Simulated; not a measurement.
Computed properties of CoPt

CoPt:
```
CELL_PARAMETERS angstrom
      2.65828     0.00000     0.00000
      0.00000     2.65828     0.00000
      0.00000     0.00000     3.66296
ATOMIC_POSITIONS crystal
  Co 0.00000 0.00000 0.00000
  Pt 0.50000 0.50000 0.50000
```
The run is spin-polarised; directions of the spins, atom by atom: ↑ ↑.

Space group P4/mmm (No. 123), L1₀ or tetragonal B2; conventional cell a = b = 2.6583 Å, c = 3.6630 Å, α = β = γ = 90.00°.

Method: PBEsol (plane waves, PAW). Structure relaxed to zero pressure with the same functional. Other levels are named where they apply.

### Cell and energy

* **Volume per atom**: 12.94 Å³
* **Density**: 16.30 g/cm³
* **Formation energy from the elements (no fitted shifts)**: -0.074 eV/atom

### Electronic structure

Electronic character: metallic (no gap)
Density of states at the Fermi level: 0.95 states/eV per atom (mean over ±0.08 eV)

### Magnetism

- Magnetic order = ferromagnetic
- Net moment = 1.10 μB per atom

### Mechanics

- Bulk modulus (Birch–Murnaghan fit): 251 GPa
- Pressure derivative B′: 5.1

Measured values beside these (the calculation is for a static lattice, so differences also hold thermal and zero-point effects unless the basis says static lattice):

```tsv
quantity	measured	PBEsol	basis and source
c (Å)	3.707	3.663	temperature not stated; as given in S Karoui, H Amara, B Legrand et al., Journal of Physics Condensed Matter (2013), arXiv:1204.5845
```

The PBEsol relaxation kept the symmetry of its start. Spin order of the final state: ferromagnetic, chosen from 5 collinear starts compared on coarse meshes (ties went to the first, and starts can fall back to one state), not a proven ground state. Textbook magnetic order: ferromagnetic. Axis ratios of metals converge slowly with the k-mesh, so a and c are less sure than the volume. The references are the lowest solids computed at this level, not always the standard phases. Scalar-relativistic: spin–orbit coupling is off unless named, which matters more the heavier the elements.

Potentials: the earlier of the program's two PAW sets. The files were generated under PBE; for other functionals the program regenerates the frozen cores, and for LDA and PBEsol the local potential too.
